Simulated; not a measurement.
**Question.** C (diamond, Fd-3m) is relaxed with plane-wave PAW r²SCAN. What lattice parameters of the conventional cell result?

**Answer.** a = 3.560 Å.

**Question.** Is it a metal or does it have a gap at this level?

**Answer.** A gap of 4.36 eV, indirect.

Measured, for comparison: gap (eV) 5.48 [0 K or low temperature; as given in arXiv:1206.3780] against 4.36; a (Å) 3.553 [static lattice; 0 K; as given in Daniel Mejia-Rodriguez, S. B. Trickey, Physical review. B. (2018), arXiv:1807.09216] against 3.560. The calculation is for a static lattice.

Symmetry was held in the r²SCAN relaxation.

Potentials: the earlier of the program's two PAW sets. The files were generated under PBE; for other functionals the program regenerates the frozen cores, and for LDA and PBEsol the local potential too.
